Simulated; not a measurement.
# BSiCl (singlet): B2PLYP, RKS PBE0, RPA-PBE over vertical spin and charge gaps and displaced geometries, cc-pVDZ

Aim: run BSiCl (singlet) with these functionals over vertical spin and charge gaps and displaced geometries, and hold them against the top wave-function level at the same points.

The runs use an electronic-structure code, Gaussian basis; cc-pVDZ, all electrons in the functionals, frozen cores in the correlation of double hybrids and RPA.

The runs, in order: B2PLYP, RKS PBE0, RPA-PBE, at charge 0, singlet; charge 0, triplet; charge 1, doublet; displaced geometry v1; displaced geometry v2 (not every functional at every point).

21 further runs of the same task are left out: 10 that didn't finish, 11 set aside as unsound or not needed.

## 1. The geometry

The geometry is a PBE0/def2-TZVP stationary point (not a proven minimum).

3 atoms, charge 0, spin multiplicity 1.

Atoms are counted from 1 here; the program's logs count them from 0.

Bond lengths: B1–Si2 1.913 Å, Si2–Cl3 2.063 Å. Angles: B1–Si2–Cl3 108.8°.

No dispersion term is added.

The geometry shown and the zero of energy belong to the point charge 0, singlet. The yardstick, UCCSD(T), and other wave-function levels (R restricted, U unrestricted, valence and pair active spaces) come from earlier runs.

## 2. B2PLYP, charge 0, singlet

in.yaml reads:

```yaml
crystal:
  periodic: [false, false, false]
  atoms:
    - {symbol: B, position_ang: [0.000000, -0.926286, 1.954475]}
    - {symbol: Si, position_ang: [0.000000, 0.557870, 0.746812]}
    - {symbol: Cl, position_ang: [0.000000, -0.159478, -1.187612]}
basis:
  gaussian: {orbitals: cc-pVDZ}
magnetization: {spin_polarized: true, initial_magnetization: 0}
hamiltonian: {xc: {name: B2PLYP}}
correlation: {electrons: outside_noble_gas}
```

The run is started by

```
> dft run in.yaml --threads 1 --pin off --events-out ev --progress --plain --max-ram 2393MiB
```

Output:

```text
Functional definition: B2PLYP
  name "B2PLYP"
  cite "Grimme, J. Chem. Phys. 124, 034108 (2006) doi:10.1063/1.2148954"
  cite "Becke, Phys. Rev. A 38, 3098 (1988) doi:10.1103/PhysRevA.38.3098"
  cite "Lee, Yang & Parr, Phys. Rev. B 37, 785 (1988) doi:10.1103/PhysRevB.37.785"
  parameter a = 0.53
  parameter c = 0.27
  exchange = (1 - a)*b88_x + a*exact_x
  correlation = (1 - c)*lyp_c + c*(mp2_os + mp2_ss)
512 factors; integrals over basis functions are off by at most 8.4e-4 eV
mean field evaluation 1: about -21060.2821 eV, gradient 6.0e0 eV
mean field evaluation 2: about -21060.4071 eV, gradient 6.2e0 eV
mean field evaluation 4: about -21060.7006 eV, gradient 1.2e0 eV
mean field evaluation 8: about -21060.7191 eV, gradient 7.4e-2 eV
mean field evaluation 16: about -21060.7195 eV, gradient 1.4e-4 eV
mean field evaluation 32: about -21061.7957 eV, gradient 7.5e-1 eV
mean field evaluation 64: about -21060.3282 eV, gradient 6.6e0 eV
mean field evaluation 96: about -21061.0478 eV, gradient 8.8e-6 eV
mean field evaluation 128: about -21061.6714 eV, gradient 2.3e0 eV
mean field evaluation 160: about -21061.8172 eV, gradient 2.1e-1 eV
mean field -21061.81790232 eV, -774.0075316975 hartree, gradient 8.5e-8 eV, S^2 1.127897; 13 other end points of the search recorded, 0 dependent functions left out
11 core orbitals not correlated: weight in the atoms' cores, before any rotation towards them, 1.000 or more for the frozen orbitals, at most 0.000 for the correlated occupied ones
reference -21061.81802733 eV, -774.0075362913 hartree; 7, 7 occupied and 32, 32 virtual orbitals, 512 factors
second order -8.46196335 eV of doubles, -0.00000000 eV of singles
Total energy: -21064.10275743 eV, -774.0914985740 hartree
```

It took 27 s on 1 thread of Intel Xeon at 2.50GHz, shared host.

From the report: ⟨S²⟩ of the determinant 1.128 (pure singlet: 0.00). The determinant is far from a pure spin state, so its energy mixes those of several spin states (harmless only where they are near-degenerate, as at dissociation).

## 3. B2PLYP, charge 0, triplet

in.yaml, as its differences from that of step 2:

```diff
@@ -8,3 +8,3 @@
   gaussian: {orbitals: cc-pVDZ}
-magnetization: {spin_polarized: true, initial_magnetization: 0}
+magnetization: {spin_polarized: true, initial_magnetization: 2}
 hamiltonian: {xc: {name: B2PLYP}}
```

Same command.

Output, cut to the lines that bear on the results:

```text
Functional definition: B2PLYP
  name "B2PLYP"
  cite "Grimme, J. Chem. Phys. 124, 034108 (2006) doi:10.1063/1.2148954"
  cite "Becke, Phys. Rev. A 38, 3098 (1988) doi:10.1103/PhysRevA.38.3098"
  cite "Lee, Yang & Parr, Phys. Rev. B 37, 785 (1988) doi:10.1103/PhysRevB.37.785"
[...]
512 factors; integrals over basis functions are off by at most 8.4e-4 eV
[...]
mean field -21061.96594219 eV, -774.0129720621 hartree, gradient 5.7e-6 eV, S^2 2.013252; 6 other end points of the search recorded, 0 dependent functions left out
11 core orbitals not correlated: weight in the atoms' cores, before any rotation towards them, 1.000 or more for the frozen orbitals, at most 0.000 for the correlated occupied ones
reference -21061.96606730 eV, -774.0129766601 hartree; 8, 6 occupied and 31, 33 virtual orbitals, 512 factors
second order -8.84188160 eV of doubles, -0.00000000 eV of singles
Total energy: -21064.35337534 eV, -774.1007086121 hartree
```

It took 8.5 s on 1 thread of Intel Xeon at 2.50GHz, shared host.

From the report: ⟨S²⟩ of the determinant 2.013 (pure triplet: 2.00).

From charge 0, singlet: -0.251 eV.

## 4. B2PLYP, charge 1, doublet

in.yaml, as its differences from that of step 3:

```diff
@@ -8,3 +8,4 @@
   gaussian: {orbitals: cc-pVDZ}
-magnetization: {spin_polarized: true, initial_magnetization: 2}
+total_charge: 1
+magnetization: {spin_polarized: true, initial_magnetization: 1}
 hamiltonian: {xc: {name: B2PLYP}}
```

The command is unchanged.

Output, cut to the lines that bear on the results:

```text
Functional definition: B2PLYP
  name "B2PLYP"
  cite "Grimme, J. Chem. Phys. 124, 034108 (2006) doi:10.1063/1.2148954"
  cite "Becke, Phys. Rev. A 38, 3098 (1988) doi:10.1103/PhysRevA.38.3098"
  cite "Lee, Yang & Parr, Phys. Rev. B 37, 785 (1988) doi:10.1103/PhysRevB.37.785"
[...]
512 factors; integrals over basis functions are off by at most 8.4e-4 eV
[...]
mean field -21053.48167013 eV, -773.7011808148 hartree, gradient 1.3e-6 eV, S^2 1.400411; 10 other end points of the search recorded, 0 dependent functions left out
11 core orbitals not correlated: weight in the atoms' cores, before any rotation towards them, 1.000 or more for the frozen orbitals, at most 0.000 for the correlated occupied ones
reference -21053.48179670 eV, -773.7011854661 hartree; 7, 6 occupied and 32, 33 virtual orbitals, 512 factors
second order -8.12271458 eV of doubles, -0.00000000 eV of singles
Total energy: -21055.67492963 eV, -773.7817816150 hartree
```

It took 51 s on 1 thread of Intel Xeon at 2.50GHz, shared host.

From the report: ⟨S²⟩ of the determinant 1.400 (pure doublet: 0.75). The determinant is far from a pure spin state, so its energy mixes those of several spin states (harmless only where they are near-degenerate, as at dissociation).

From charge 0, singlet: +8.428 eV.

## 5. B2PLYP, displaced geometry v1

in.yaml reads:

```yaml
crystal:
  periodic: [false, false, false]
  atoms:
    - {symbol: B, position_ang: [-0.022159, -0.940772, 1.984326]}
    - {symbol: Si, position_ang: [-0.022992, 0.527241, 0.765510]}
    - {symbol: Cl, position_ang: [0.024972, -0.130797, -1.211527]}
basis:
  gaussian: {orbitals: cc-pVDZ}
magnetization: {spin_polarized: true, initial_magnetization: 0}
hamiltonian: {xc: {name: B2PLYP}}
correlation: {electrons: outside_noble_gas}
```

Launched as before.

Output, cut to the lines that bear on the results:

```text
Functional definition: B2PLYP
  name "B2PLYP"
  cite "Grimme, J. Chem. Phys. 124, 034108 (2006) doi:10.1063/1.2148954"
  cite "Becke, Phys. Rev. A 38, 3098 (1988) doi:10.1103/PhysRevA.38.3098"
  cite "Lee, Yang & Parr, Phys. Rev. B 37, 785 (1988) doi:10.1103/PhysRevB.37.785"
[...]
512 factors; integrals over basis functions are off by at most 8.5e-4 eV
[...]
mean field -21061.80575413 eV, -774.0070852595 hartree, gradient 1.4e-7 eV, S^2 1.127214; 13 other end points of the search recorded, 0 dependent functions left out
11 core orbitals not correlated: weight in the atoms' cores, before any rotation towards them, 1.000 or more for the frozen orbitals, at most 0.000 for the correlated occupied ones
reference -21061.80587878 eV, -774.0070898405 hartree; 7, 7 occupied and 32, 32 virtual orbitals, 512 factors
second order -8.49076836 eV of doubles, -0.00000000 eV of singles
Total energy: -21064.09838624 eV, -774.0913379356 hartree
```

It took 33 s on 1 thread of Intel Xeon at 2.50GHz, shared host.

From the report: ⟨S²⟩ of the determinant 1.127 (pure singlet: 0.00). The determinant is far from a pure spin state, so its energy mixes those of several spin states (harmless only where they are near-degenerate, as at dissociation).

From charge 0, singlet: +0.004 eV.

## 6. B2PLYP, displaced geometry v2

in.yaml reads:

```yaml
crystal:
  periodic: [false, false, false]
  atoms:
    - {symbol: B, position_ang: [0.104364, -0.917981, 1.948468]}
    - {symbol: Si, position_ang: [-0.060510, 0.574549, 0.752398]}
    - {symbol: Cl, position_ang: [0.016111, -0.175223, -1.190206]}
basis:
  gaussian: {orbitals: cc-pVDZ}
magnetization: {spin_polarized: true, initial_magnetization: 0}
hamiltonian: {xc: {name: B2PLYP}}
correlation: {electrons: outside_noble_gas}
```

The command is unchanged.

Output, cut to the lines that bear on the results:

```text
Functional definition: B2PLYP
  name "B2PLYP"
  cite "Grimme, J. Chem. Phys. 124, 034108 (2006) doi:10.1063/1.2148954"
  cite "Becke, Phys. Rev. A 38, 3098 (1988) doi:10.1103/PhysRevA.38.3098"
  cite "Lee, Yang & Parr, Phys. Rev. B 37, 785 (1988) doi:10.1103/PhysRevB.37.785"
[...]
512 factors; integrals over basis functions are off by at most 8.5e-4 eV
[...]
mean field -21061.85026512 eV, -774.0087210082 hartree, gradient 2.5e-6 eV, S^2 1.127806; 11 other end points of the search recorded, 0 dependent functions left out
11 core orbitals not correlated: weight in the atoms' cores, before any rotation towards them, 1.000 or more for the frozen orbitals, at most 0.000 for the correlated occupied ones
reference -21061.85039027 eV, -774.0087256077 hartree; 7, 7 occupied and 32, 32 virtual orbitals, 512 factors
second order -8.44708771 eV of doubles, -0.00000000 eV of singles
Total energy: -21064.13110396 eV, -774.0925402896 hartree
```

It took 32 s on 1 thread of Intel Xeon at 2.50GHz, shared host.

From the report: ⟨S²⟩ of the determinant 1.128 (pure singlet: 0.00). The determinant is far from a pure spin state, so its energy mixes those of several spin states (harmless only where they are near-degenerate, as at dissociation).

From charge 0, singlet: -0.028 eV.

## 7. RKS PBE0, charge 0, singlet

in.yaml reads:

```yaml
crystal:
  periodic: [false, false, false]
  atoms:
    - {symbol: B, position_ang: [0.000000, -0.926286, 1.954475]}
    - {symbol: Si, position_ang: [0.000000, 0.557870, 0.746812]}
    - {symbol: Cl, position_ang: [0.000000, -0.159478, -1.187612]}
basis:
  gaussian: {orbitals: cc-pVDZ}
hamiltonian: {xc: {name: PBE0}}
```

Launched as before.

Output:

```text
Functional definition: PBE0
  name "PBE0"
  cite "Adamo & Barone, J. Chem. Phys. 110, 6158 (1999) doi:10.1063/1.478522"
  cite "Perdew, Burke & Ernzerhof, Phys. Rev. Lett. 77, 3865 (1996) doi:10.1103/PhysRevLett.77.3865"
  parent pbe
  parameter a = 0.25
  parameter kappa = 0.804
  parameter beta = 0.06672455060314922
  exchange = (1 - a)*pbe_x(kappa = kappa, mu = beta*pi^2/3) + a*exact_x
  correlation = pbe_c(beta = beta)
512 factors; integrals over basis functions are off by at most 8.4e-4 eV
mean field evaluation 1: about -21062.8328 eV, gradient 9.8e0 eV
mean field evaluation 2: about -21062.4856 eV, gradient 1.3e1 eV
mean field evaluation 4: about -21063.1991 eV, gradient 8.0e-1 eV
mean field evaluation 8: about -21063.2679 eV, gradient 5.5e-2 eV
mean field evaluation 16: about -21063.2679 eV, gradient 8.8e-5 eV
mean field -21063.26788826 eV, -774.0608176977 hartree, gradient 5.7e-6 eV, S^2 0.000000; 1 other end points of the search recorded, 0 dependent functions left out
reference -21063.26790868 eV, -774.0608184481 hartree; 18, 18 occupied and 32, 32 virtual orbitals, 512 factors
Total energy: -21063.26790868 eV, -774.0608184481 hartree
```

Wall time 2.4 s (1 thread of Intel Xeon at 2.50GHz, shared host).

[end of part 1 of 2]
